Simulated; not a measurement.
For cubic perovskite BaSnO3, PBEsol (plane waves, PAW) gives:

| Quantity | Value |
|---|---|
| lattice constant a | 4.122 Å |
| bulk modulus | 151 GPa |
| cohesive energy | 5.47 eV/atom |
| band gap at the measured cell | 0.91 eV |
| elastic constant C11 | 284 GPa |
| elastic constant C44 | 94.7 GPa |
| polycrystal shear modulus | 96.7 GPa |

What does r²SCAN (PAW) give for the same quantities?


- lattice constant a: 4.131 Å (grows by 0.2 %)
- bulk modulus: 158 GPa (goes up by 4.6 %)
- cohesive energy: 5.23 eV/atom (drops by 0.24 eV/atom)
- band gap at the measured cell: 1.71 eV (goes up by 0.80 eV)
- elastic constant C11: 292 GPa (grows by 2.8 %)
- elastic constant C44: 104 GPa (goes up by 9.8 %)
- Voigt–Reuss–Hill shear modulus: 103 GPa (rises by 6.5 %)

For comparison: lattice constant a 4.116 Å (measured, temperature not stated, no zero-point or thermal correction; as tabulated in Lee et al. (2017), arXiv:1707.09778); band gap 2.95 eV (measured, temperature not stated, no zero-point or thermal correction, indirect, from the absorption edge of a single crystal; as tabulated in Kim et al. (2012), arXiv:1207.0764).

Changes are worked out from the printed values.

Unless a cell is named, each level is at its own relaxed cell (PBEsol 14.01, r²SCAN 14.10 Å³/atom).

Levels without +SOC leave out spin–orbit coupling, which shifts energies and cells of such heavy elements.

Spin–orbit coupling is included only where a level's name says +SOC; with heavier elements it mostly lowers gaps and can invert bands. Density-functional gaps are differences of (generalised) Kohn–Sham levels.

Caveats: the relaxation could not lower the start's symmetry, so the cell can be a saddle point above a distorted one (PBEsol, r²SCAN). The program's density-functional and Hartree–Fock values are scalar-relativistic unless marked +SOC, with PAW data made under PBE.
